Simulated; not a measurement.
Mg2Sn (fluorite or antifluorite type, Fm-3m), a = b = c = 6.8165 Å, α = β = γ = 90.00°; the cell used has 3 atoms.

Relaxed with PBE.

### Question
Which orbitals make up the states near the Fermi level in PBE (plane waves, PAW)?

### Answer
Within 0.5 eV of the Fermi level: Sn 5p 52 %, Mg 3s 29 %, outside the projected shells 18 %. Projections are on Löwdin-orthogonalised atomic valence shells; empty p or d shells of many metals are not among them.

### Question
Tabulate the density of states.

### Answer
States/eV per cell of 3 atoms, in 0.25 eV bins, energy from the Fermi level.

```tsv
E (eV)	total	Sn 5p	Mg 3s	Sn 5s
-7.85	1.37	0.03	0.38	0.95
-7.60	2.04	0.03	0.40	1.59
-7.35	2.32	0.02	0.17	2.09
-7.10	0.06	0.00	0.00	0.06
-6.85	0.00	0.00	0.00	0.00
-6.60	0.00	0.00	0.00	0.00
-6.35	0.00	0.00	0.00	0.00
-6.10	0.00	0.00	0.00	0.00
-5.85	0.00	0.00	0.00	0.00
-5.60	0.00	0.00	0.00	0.00
-5.35	0.00	0.00	0.00	0.00
-5.10	0.00	0.00	0.00	0.00
-4.85	0.00	0.00	0.00	0.00
-4.60	0.27	0.17	0.09	0.00
-4.35	1.09	0.68	0.37	0.02
-4.10	2.25	1.40	0.72	0.09
-3.85	1.72	1.09	0.46	0.13
-3.60	0.94	0.60	0.21	0.10
-3.35	1.18	0.76	0.29	0.09
-3.10	1.19	0.78	0.29	0.09
-2.85	1.15	0.77	0.27	0.08
-2.60	1.13	0.78	0.24	0.07
-2.35	1.36	1.01	0.21	0.06
-2.10	1.73	1.37	0.18	0.05
-1.85	1.94	1.60	0.15	0.05
-1.60	1.80	1.49	0.12	0.04
-1.35	1.67	1.41	0.09	0.03
-1.10	1.58	1.36	0.06	0.02
-0.85	1.43	1.27	0.03	0.01
-0.60	0.84	0.75	0.02	0.01
-0.35	0.52	0.47	0.01	0.01
-0.10	0.26	0.22	0.03	0.00
0.15	0.21	0.01	0.16	0.00
0.40	0.52	0.04	0.27	0.00
0.65	0.77	0.06	0.35	0.01
0.90	1.15	0.11	0.50	0.05
1.15	1.70	0.18	0.70	0.10
1.40	2.07	0.25	0.82	0.12
1.65	1.89	0.23	0.65	0.11
1.90	1.12	0.13	0.30	0.04
2.15	2.02	0.20	0.36	0.06
2.40	2.59	0.26	0.45	0.08
2.65	1.75	0.19	0.30	0.03
2.90	2.10	0.21	0.29	0.04
3.15	1.79	0.19	0.28	0.04
3.40	1.69	0.18	0.27	0.03
3.65	1.60	0.17	0.25	0.02
3.90	1.73	0.17	0.23	0.02
4.15	1.86	0.16	0.23	0.03
4.40	1.86	0.15	0.21	0.02
4.65	2.05	0.16	0.24	0.02
```

Symmetry was held in the PBE relaxation; of distortions, only those at the zone centre were tested. The measured gap is 0.36 eV (indirect, Γ–X; temperature not stated; as given in Byungki Ryu, Sungjin Park, Eun-Ae Choi et al., Journal of the Korean Physical Society (2019), arXiv:1905.06140), which this level misses. Spin–orbit coupling is left out wherever it is not named.

Potentials: the later of the program's two PAW sets.
